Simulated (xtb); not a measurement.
xtb input (GFN2-xTB):

```bash
xtb mol.xyz --gfn 2 --ohess tight --chrg 1 --uhf 1
```
mol.xyz:
```
3

C      1.09577967     0.16650092     0.00825101
N     -0.02404755     0.00457548     0.02671191
H     -1.03813750    -0.15551834    -0.00552143
```

Output:

```
-----------------------------------------------------------
     |                   =====================                   |
     |                           x T B                           |
     |                   =====================                   |
     |                         S. Grimme                         |
     |          Mulliken Center for Theoretical Chemistry        |
     |                    University of Bonn                     |
      -----------------------------------------------------------

   xtb is free software: you can redistribute it and/or modify it under
   the terms of the GNU Lesser General Public License as published by
   the Free Software Foundation, either version 3 of the License, or
   (at your option) any later version.

   xtb is distributed in the hope that it will be useful,
   but WITHOUT ANY WARRANTY; without even the implied warranty of
   MERCHANTABILITY or FITNESS FOR A PARTICULAR PURPOSE.  See the
   GNU Lesser General Public License for more details.

   Cite this work as:
   * C. Bannwarth, E. Caldeweyher, S. Ehlert, A. Hansen, P. Pracht,
     J. Seibert, S. Spicher, S. Grimme, WIREs Comput. Mol. Sci., 2020, 11,
     e01493. DOI: 10.1002/wcms.1493

   for GFN2-xTB:
   * C. Bannwarth, S. Ehlert and S. Grimme., J. Chem. Theory Comput., 2019,
     15, 1652-1671. DOI: 10.1021/acs.jctc.8b01176
   for GFN1-xTB:
   * S. Grimme, C. Bannwarth, P. Shushkov, J. Chem. Theory Comput., 2017,
     13, 1989-2009. DOI: 10.1021/acs.jctc.7b00118
   for GFN0-xTB:
   * P. Pracht, E. Caldeweyher, S. Ehlert, S. Grimme, ChemRxiv, 2019, preprint.
     DOI: 10.26434/chemrxiv.8326202.v1
   for GFN-FF:
   * S. Spicher and S. Grimme, Angew. Chem. Int. Ed., 2020, 59, 15665-15673.
     DOI: 10.1002/anie.202004239

   for ALPB and GBSA implicit solvation:
   * S. Ehlert, M. Stahn, S. Spicher, S. Grimme, J. Chem. Theory Comput.,
     2021, 17, 4250-4261. DOI: 10.1021/acs.jctc.1c00471

   for ddCOSMO and CPCM-X implicit solvation:
   * M. Stahn, S. Ehlert, S. Grimme, J. Phys. Chem. A,
     2023, XX, XXXX-XXXX. DOI: 10.1021/acs.jpca.3c04382

   for DFT-D4:
   * E. Caldeweyher, C. Bannwarth and S. Grimme, J. Chem. Phys., 2017,
     147, 034112. DOI: 10.1063/1.4993215
   * E. Caldeweyher, S. Ehlert, A. Hansen, H. Neugebauer, S. Spicher,
     C. Bannwarth and S. Grimme, J. Chem. Phys., 2019, 150, 154122.
     DOI: 10.1063/1.5090222
   * E. Caldeweyher, J.-M. Mewes, S. Ehlert and S. Grimme, Phys. Chem. Chem. Phys.
     2020, 22, 8499-8512. DOI: 10.1039/D0CP00502A

   for sTDA-xTB:
   * S. Grimme and C. Bannwarth, J. Chem. Phys., 2016, 145, 054103.
     DOI: 10.1063/1.4959605

   in the mass-spec context:
   * V. Asgeirsson, C. Bauer and S. Grimme, Chem. Sci., 2017, 8, 4879.
[...]
 q only:       -0.160      -0.017       0.017
   full:        0.057       0.015       0.019       0.158
molecular quadrupole (traceless):
                xx          xy          yy          xz          yz          zz
 q only:        3.292       0.752      -1.590       0.026       0.004      -1.702
  q+dip:        6.343       1.452      -3.062       0.060       0.009      -3.280
   full:        4.678       1.071      -2.259       0.045       0.007      -2.419

           -------------------------------------------------
          |                Geometry Summary                 |
Molecule has the following symmetry elements: (Cinf) (sigma)
It seems to be the Cinfv point group
           -------------------------------------------------

      molecular mass/u    :       27.0253799
   center of mass at/Å    :        0.4400062       0.0698558       0.0124443
  moments of inertia/u·Å² :        0.2921774E-08   0.1062572E+02   0.1062572E+02
rotational constants/cm⁻¹ :        0.5769656E+10   0.1586493E+01   0.1586493E+01

 * 1 selected distances

     #   Z          #   Z                                           value/Å
     1   6 C        2   7 N                                       1.1300091 (max)

 * 1 distinct bonds (by element types)

   Z      Z             #   av. dist./Å        max./Å        min./Å
   6 C    7 N           1     1.1300091     1.1300091     1.1300091

           -------------------------------------------------
          |               Frequency Printout                |
           -------------------------------------------------
 vibrational frequencies (cm⁻¹)
eigval :        0.00     0.00     0.00     0.00     0.00   585.70
eigval :      585.70  2337.24  3027.54
 reduced masses (amu)
   1: 12.63   2: 12.64   3: 12.63   4: 10.22   5: 10.21   6:  4.18   7:  4.18   8: 11.02
   9:  3.37
 IR intensities (km·mol⁻¹)
   1: 36.92   2: 35.98   3: 36.06   4: 14.87   5: 15.84   6:189.61   7:189.62   8:  9.68
   9:673.25
 Raman intensities (Ä⁴*amu⁻¹)
   1:  0.00   2:  0.00   3:  0.00   4:  0.00   5:  0.00   6:  0.00   7:  0.00   8:  0.00
   9:  0.00
 output can be read by thermo (or use thermo option).
 writing <g98.out> molden fake output.
 recommended (thermochemical) frequency scaling factor: 1.0
           -------------------------------------------------
          |             Thermodynamic Functions             |
           -------------------------------------------------

cin symmetry found (for desy threshold:  0.10E+00) used in thermo

          ...................................................
          :                      SETUP                      :
          :.................................................:
          :  # frequencies                           4      :
          :  # imaginary freq.                       0      :
          :  linear?                              true      :
          :  only rotor calc.                    false      :
          :  symmetry                              cin      :
          :  rotational number                       1      :
          :  scaling factor                  1.0000000      :
          :  rotor cutoff                   50.0000000 cm⁻¹ :
          :  imag. cutoff                  -20.0000000 cm⁻¹ :
          :.................................................:

    mode    ω/cm⁻¹     T·S(HO)/kcal·mol⁻¹    T·S(FR)/kcal·mol⁻¹   T·S(vib)
   ------------------------------------------------------------------------
   ------------------------------------------------------------------------

   temp. (K)  partition function   enthalpy   heat capacity  entropy
                                   cal/mol     cal/K/mol   cal/K/mol   J/K/mol
 298.15  VIB   1.13                  210.942      2.128      0.950
         ROT   131.                  592.502      1.987     11.670
         INT   148.                  803.443      4.115     12.620
         TR   0.136E+27             1481.254      4.968     35.802
         TOT                        2284.6970     9.0835    48.4217   202.5964

       T/K    H(0)-H(T)+PV         H(T)/Eh          T*S/Eh         G(T)/Eh
   ------------------------------------------------------------------------
    298.15    0.364090E-02    0.185314E-01    0.230067E-01   -0.447531E-02
   ------------------------------------------------------------------------

         :::::::::::::::::::::::::::::::::::::::::::::::::::::
         ::                  THERMODYNAMIC                  ::
         :::::::::::::::::::::::::::::::::::::::::::::::::::::
         :: total free energy          -4.859422049779 Eh   ::
         ::.................................................::
         :: total energy               -4.854946740450 Eh   ::
         :: zero point energy           0.014890506491 Eh   ::
Note: The following floating-point exceptions are signalling: IEEE_DENORMAL
normal termination of xtb
         :: G(RRHO) w/o ZPVE           -0.019365815820 Eh   ::
         :: G(RRHO) contrib.           -0.004475309329 Eh   ::
         :::::::::::::::::::::::::::::::::::::::::::::::::::::

optimized geometry written to: xtbopt.xyz

           -------------------------------------------------
          | TOTAL ENERGY               -4.854946740450 Eh   |
          | TOTAL ENTHALPY             -4.836415337513 Eh   |
          | TOTAL FREE ENERGY          -4.859422049779 Eh   |
          | GRADIENT NORM               0.000122785400 Eh/α |
          | HOMO-LUMO GAP               5.203737579845 eV   |
           -------------------------------------------------

------------------------------------------------------------------------
------------------------------------------------------------------------
 total:
 SCF:
 ANC optimizer:
 analytical hessian:
```
